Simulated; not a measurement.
**CO+ (quartet): correlated methods under varied settings**

What do other methods and options give for CO+ (quartet) at this geometry, and how long do they take?

The runs use an electronic-structure code, Gaussian basis; the settings change from run to run.

17 further runs of the same task are left out: 5 that didn't finish, 12 set aside as unsound or not needed. Runs told in other sessions of the task aren't counted.

## Step 1: The geometry

The geometry is a PBE0/def2-TZVP stationary point (not a proven minimum) of the parent state, kept for this charge and spin.

2 atoms, charge 1, spin multiplicity 4.

Atoms are counted from 1 here; the program's logs count them from 0.

Bond lengths: O1–C2 1.196 Å.

## Step 2: MRCISD+Q(relaxed)(5,5)/STO-3G

in.yaml

```yaml
crystal:
  periodic: [false, false, false]
  atoms:
    - {symbol: O, position_ang: [0.000000, 0.000000, 0.000000]}
    - {symbol: C, position_ang: [0.000000, 0.000000, 1.195530]}
basis:
  gaussian: {orbitals: STO-3G, point_charges: [{charge: 1.00, position_ang: [2.637, -0.831, -0.604]}]}
total_charge: 1
magnetization: {spin_polarized: false, initial_magnetization: 3}
correlation: {method: fic_mrcisd_q_relaxed, electrons: all, active_space: {window: {electrons: 5, orbitals: 5}, states: [{multiplicity: 4, weights: [0.5, 1, 1, 0.5]}, {multiplicity: 6, weights: [1]}], root: 0}}
```

Command:

```console
dft run in.yaml --threads 1 --pin off --events-out ev --progress --plain --max-ram 2393MiB
```

Log:

```text
Functional definition: HF
  name "HF"
  cite "Fock, Z. Phys. 61, 126 (1930) doi:10.1007/BF01340294"
  parent pbe
  exchange = exact_x
  correlation = 0
149 factors; integrals over basis functions are off by at most 3.2e-8 eV
mean field evaluation 1: about -3004.9434 eV, gradient 1.3e1 eV
mean field evaluation 2: about -3004.9984 eV, gradient 1.3e1 eV
mean field evaluation 4: about -3006.0160 eV, gradient 2.1e0 eV
mean field evaluation 8: about -3006.0490 eV, gradient 1.1e-1 eV
mean field evaluation 16: about -3006.8329 eV, gradient 6.2e-2 eV
mean field evaluation 32: about -3006.8369 eV, gradient 3.1e-2 eV
mean field evaluation 64: about -3006.8353 eV, gradient 1.9e-1 eV
mean field evaluation 96: about -3006.8179 eV, gradient 6.5e-1 eV
mean field -3006.83305918 eV, -110.4990768201 hartree, gradient 3.5e-6 eV, S^2 3.750000; 7 other end points of the search recorded, 0 dependent functions left out
reference -3006.83305918 eV, -110.4990768201 hartree; 8, 5 occupied and 2, 5 virtual orbitals, 149 factors
state -3008.32474197 eV, -110.5538951516 hartree
state -3006.75907058 eV, -110.4963577895 hartree
state -3006.74610142 eV, -110.4958811816 hartree
state -3005.52701398 eV, -110.4510805444 hartree
contracted CI cycle   1: correlation 0.00000000 eV, 0.0000000000 hartree, residual 8.28e0 eV
contracted CI cycle   2: correlation -1.19219469 eV, -0.0438123467 hartree, residual 1.47e0 eV
contracted CI cycle   3: correlation -1.23795929 eV, -0.0454941648 hartree, residual 6.61e-1 eV
contracted CI cycle   4: correlation -1.25215875 eV, -0.0460159852 hartree, residual 3.47e-1 eV
contracted CI cycle   5: correlation -1.25463012 eV, -0.0461068065 hartree, residual 1.30e-1 eV
contracted CI cycle   6: correlation -1.25501185 eV, -0.0461208349 hartree, residual 4.45e-2 eV
contracted CI cycle   7: correlation -1.25505406 eV, -0.0461223860 hartree, residual 2.06e-2 eV
contracted CI cycle   8: correlation -1.25506427 eV, -0.0461227614 hartree, residual 1.10e-2 eV
contracted CI cycle   9: correlation -1.25506831 eV, -0.0461229097 hartree, residual 8.27e-3 eV
contracted CI cycle  10: correlation -1.25506981 eV, -0.0461229647 hartree, residual 5.41e-3 eV
contracted CI cycle  11: correlation -1.25507040 eV, -0.0461229867 hartree, residual 2.16e-3 eV
contracted CI cycle  12: correlation -1.25507048 eV, -0.0461229896 hartree, residual 6.27e-4 eV
state -3008.32474197 eV, -110.5538951516 hartree; corrected -3009.62072464 eV, -110.6015216363 hartree
contracted CI cycle   1: correlation 0.00000000 eV, 0.0000000000 hartree, residual 8.00e0 eV
contracted CI cycle   2: correlation -1.13646732 eV, -0.0417644037 hartree, residual 1.48e0 eV
contracted CI cycle   3: correlation -1.19327742 eV, -0.0438521365 hartree, residual 8.22e-1 eV
contracted CI cycle   4: correlation -1.21798639 eV, -0.0447601744 hartree, residual 4.66e-1 eV
contracted CI cycle   5: correlation -1.22244337 eV, -0.0449239651 hartree, residual 1.99e-1 eV
contracted CI cycle   6: correlation -1.22348929 eV, -0.0449624021 hartree, residual 1.25e-1 eV
contracted CI cycle   7: correlation -1.22380492 eV, -0.0449740013 hartree, residual 4.43e-2 eV
contracted CI cycle   8: correlation -1.22387086 eV, -0.0449764247 hartree, residual 4.15e-2 eV
contracted CI cycle   9: correlation -1.22397981 eV, -0.0449804282 hartree, residual 6.91e-2 eV
contracted CI cycle  10: correlation -1.22381499 eV, -0.0449743713 hartree, residual 5.68e-2 eV
contracted CI cycle  11: correlation -1.22389023 eV, -0.0449771365 hartree, residual 3.18e-2 eV
contracted CI cycle  12: correlation -1.22391519 eV, -0.0449780538 hartree, residual 1.35e-2 eV
contracted CI cycle  13: correlation -1.22391792 eV, -0.0449781539 hartree, residual 3.52e-3 eV
contracted CI cycle  14: correlation -1.22391828 eV, -0.0449781673 hartree, residual 2.16e-3 eV
contracted CI cycle  15: correlation -1.22391845 eV, -0.0449781736 hartree, residual 1.97e-3 eV
contracted CI cycle  16: correlation -1.22391866 eV, -0.0449781813 hartree, residual 2.25e-3 eV
contracted CI cycle  17: correlation -1.22391881 eV, -0.0449781868 hartree, residual 1.28e-3 eV
state -3006.75907058 eV, -110.4963577895 hartree; corrected -3008.03207220 eV, -110.5431397361 hartree
contracted CI cycle   1: correlation -0.00000000 eV, -0.0000000000 hartree, residual 7.99e0 eV
contracted CI cycle   2: correlation -1.13291305 eV, -0.0416337867 hartree, residual 1.47e0 eV
contracted CI cycle   3: correlation -1.19194894 eV, -0.0438033155 hartree, residual 7.84e-1 eV
contracted CI cycle   4: correlation -1.21287277 eV, -0.0445722523 hartree, residual 4.44e-1 eV
contracted CI cycle   5: correlation -1.21644859 eV, -0.0447036613 hartree, residual 2.31e-1 eV
contracted CI cycle   6: correlation -1.21791570 eV, -0.0447575765 hartree, residual 1.16e-1 eV
contracted CI cycle   7: correlation -1.21817776 eV, -0.0447672069 hartree, residual 3.84e-2 eV
contracted CI cycle   8: correlation -1.21880985 eV, -0.0447904360 hartree, residual 5.41e-1 eV
contracted CI cycle   9: correlation -1.21812036 eV, -0.0447650977 hartree, residual 4.01e-2 eV
contracted CI cycle  10: correlation -1.21814599 eV, -0.0447660395 hartree, residual 1.23e-2 eV
contracted CI cycle  11: correlation -1.21814874 eV, -0.0447661407 hartree, residual 6.16e-3 eV
contracted CI cycle  12: correlation -1.21815088 eV, -0.0447662190 hartree, residual 8.17e-3 eV
contracted CI cycle  13: correlation -1.21815237 eV, -0.0447662737 hartree, residual 5.51e-3 eV
contracted CI cycle  14: correlation -1.21815316 eV, -0.0447663028 hartree, residual 3.21e-3 eV
contracted CI cycle  15: correlation -1.21815343 eV, -0.0447663129 hartree, residual 1.63e-3 eV
state -3006.74610142 eV, -110.4958811816 hartree; corrected -3008.01270240 eV, -110.5424279091 hartree
contracted CI cycle   1: correlation 0.00000000 eV, 0.0000000000 hartree, residual 8.99e0 eV
contracted CI cycle   2: correlation -1.53507519 eV, -0.0564129729 hartree, residual 2.12e0 eV
contracted CI cycle   3: correlation -1.63713300 eV, -0.0601635279 hartree, residual 1.13e0 eV
contracted CI cycle   4: correlation -1.66813395 eV, -0.0613027918 hartree, residual 5.92e-1 eV
contracted CI cycle   5: correlation -1.67880685 eV, -0.0616950136 hartree, residual 7.61e-1 eV
contracted CI cycle   6: correlation -1.74220059 eV, -0.0640246909 hartree, residual 2.30e0 eV
contracted CI cycle   7: correlation -1.66429279 eV, -0.0611616318 hartree, residual 7.81e-1 eV
contracted CI cycle   8: correlation -1.69224128 eV, -0.0621887199 hartree, residual 1.59e0 eV
contracted CI cycle   9: correlation -1.65720013 eV, -0.0609009813 hartree, residual 9.40e-1 eV
contracted CI cycle  10: correlation -1.66568940 eV, -0.0612129564 hartree, residual 2.87e-1 eV
contracted CI cycle  11: correlation -1.66767966 eV, -0.0612860972 hartree, residual 2.05e-1 eV
contracted CI cycle  12: correlation -1.66850337 eV, -0.0613163679 hartree, residual 1.79e-1 eV
contracted CI cycle  13: correlation -1.66098490 eV, -0.0610400692 hartree, residual 2.10e0 eV
contracted CI cycle  14: correlation -1.66834521 eV, -0.0613105558 hartree, residual 1.02e-1 eV
contracted CI cycle  15: correlation -1.66892285 eV, -0.0613317836 hartree, residual 1.82e-1 eV
contracted CI cycle  16: correlation -1.66407271 eV, -0.0611535443 hartree, residual 9.11e-1 eV
contracted CI cycle  17: correlation -1.66740825 eV, -0.0612761231 hartree, residual 1.72e-1 eV
contracted CI cycle  18: correlation -1.66786759 eV, -0.0612930033 hartree, residual 7.29e-2 eV
contracted CI cycle  19: correlation -1.66381261 eV, -0.0611439856 hartree, residual 2.41e0 eV
contracted CI cycle  20: correlation -1.66779155 eV, -0.0612902089 hartree, residual 6.44e-2 eV
contracted CI cycle  21: correlation -1.66789468 eV, -0.0612939988 hartree, residual 3.52e-2 eV
contracted CI cycle  22: correlation -1.66792608 eV, -0.0612951530 hartree, residual 2.11e-2 eV
contracted CI cycle  23: correlation -1.66793847 eV, -0.0612956082 hartree, residual 2.52e-2 eV
contracted CI cycle  24: correlation -1.66797082 eV, -0.0612967971 hartree, residual 5.28e-2 eV
contracted CI cycle  25: correlation -1.66793368 eV, -0.0612954321 hartree, residual 2.59e-2 eV
contracted CI cycle  26: correlation -1.66797759 eV, -0.0612970457 hartree, residual 7.17e-2 eV
contracted CI cycle  27: correlation -1.66791181 eV, -0.0612946285 hartree, residual 3.80e-2 eV
contracted CI cycle  28: correlation -1.66792684 eV, -0.0612951806 hartree, residual 1.41e-2 eV
contracted CI cycle  29: correlation -1.66793143 eV, -0.0612953495 hartree, residual 1.29e-2 eV
contracted CI cycle  30: correlation -1.66793516 eV, -0.0612954864 hartree, residual 1.05e-2 eV
contracted CI cycle  31: correlation -1.66779923 eV, -0.0612904911 hartree, residual 4.41e-1 eV
contracted CI cycle  32: correlation -1.66793715 eV, -0.0612955598 hartree, residual 1.09e-2 eV
contracted CI cycle  33: correlation -1.66793989 eV, -0.0612956604 hartree, residual 9.89e-3 eV
contracted CI cycle  34: correlation -1.66794290 eV, -0.0612957711 hartree, residual 1.35e-2 eV
contracted CI cycle  35: correlation -1.66830470 eV, -0.0613090668 hartree, residual 1.01e0 eV
contracted CI cycle  36: correlation -1.66793604 eV, -0.0612955189 hartree, residual 9.19e-3 eV
contracted CI cycle  37: correlation -1.66793750 eV, -0.0612955725 hartree, residual 7.51e-3 eV
contracted CI cycle  38: correlation -1.66793517 eV, -0.0612954870 hartree, residual 1.70e-2 eV
contracted CI cycle  39: correlation -1.66793720 eV, -0.0612955616 hartree, residual 3.46e-3 eV
contracted CI cycle  40: correlation -1.66793739 eV, -0.0612955683 hartree, residual 1.95e-3 eV
contracted CI cycle  41: correlation -1.66793745 eV, -0.0612955708 hartree, residual 1.23e-3 eV
state -3005.52701398 eV, -110.4510805444 hartree; corrected -3007.29731769 eV, -110.5161380059 hartree
state -3002.00753543 eV, -110.3217420934 hartree
contracted CI cycle   1: correlation 0.00000000 eV, 0.0000000000 hartree, residual 6.68e0 eV
contracted CI cycle   2: correlation -0.79681143 eV, -0.0292822800 hartree, residual 1.11e0 eV
contracted CI cycle   3: correlation -0.81651087 eV, -0.0300062209 hartree, residual 3.38e-1 eV
contracted CI cycle   4: correlation -0.81757587 eV, -0.0300453590 hartree, residual 1.33e-1 eV
contracted CI cycle   5: correlation -0.81769257 eV, -0.0300496478 hartree, residual 3.15e-2 eV
contracted CI cycle   6: correlation -0.81770719 eV, -0.0300501849 hartree, residual 1.63e-2 eV
contracted CI cycle   7: correlation -0.81771317 eV, -0.0300504046 hartree, residual 1.86e-2 eV
contracted CI cycle   8: correlation -0.81771593 eV, -0.0300505062 hartree, residual 4.52e-3 eV
contracted CI cycle   9: correlation -0.81771609 eV, -0.0300505121 hartree, residual 1.48e-3 eV
state -3002.00753543 eV, -110.3217420934 hartree; corrected -3002.84179628 eV, -110.3524006141 hartree
Total energy: -3009.62072464 eV, -110.6015216363 hartree
```

Wall time 0.84 s (1 thread of AMD EPYC 7B13, shared host).

From the report: 25 determinants; active occupations (of the averaged states) 1.37, 1.35, 1.00, 0.66, 0.63.

## Step 3: HF (ROHF)/6-31G*

in.yaml

```yaml
crystal:
  periodic: [false, false, false]
  atoms:
    - {symbol: O, position_ang: [0.000000, 0.000000, 0.000000]}
    - {symbol: C, position_ang: [0.000000, 0.000000, 1.195530]}
basis:
  gaussian: {orbitals: "6-31G*"}
total_charge: 1
magnetization: {spin_polarized: false, initial_magnetization: 3}
hamiltonian: {xc: hf}
accuracy: high
scf: {lower_state_search: light}
output: {orbitals: {seedname: orbitals}}
```

The command is unchanged.

Log:

```text
Functional definition: HF
  name "HF"
  cite "Fock, Z. Phys. 61, 126 (1930) doi:10.1007/BF01340294"
  parent pbe
  exchange = exact_x
  correlation = 0
523 factors; integrals over basis functions are off by at most 3.3e-9 eV
mean field evaluation 1: about -3047.1490 eV, gradient 2.5e1 eV
mean field evaluation 2: about -3047.1547 eV, gradient 2.5e1 eV
mean field evaluation 4: about -3049.1419 eV, gradient 4.4e0 eV
mean field evaluation 8: about -3049.2290 eV, gradient 1.6e-3 eV
mean field evaluation 16: about -3049.2290 eV, gradient 2.3e-4 eV
mean field evaluation 32: about -3050.0673 eV, gradient 1.2e-5 eV
mean field evaluation 64: about -3050.0076 eV, gradient 3.5e0 eV
mean field -3050.06733964 eV, -112.0879073219 hartree, gradient 4.2e-9 eV, S^2 3.750000; 2 other end points of the search recorded, 0 dependent functions left out
reference -3050.06733964 eV, -112.0879073219 hartree; 8, 5 occupied and 22, 25 virtual orbitals, 523 factors
Total energy: -3050.06733964 eV, -112.0879073219 hartree
```

It took 0.27 s on 1 thread of AMD EPYC 7B13, shared host.

[end of part 1 of 2]
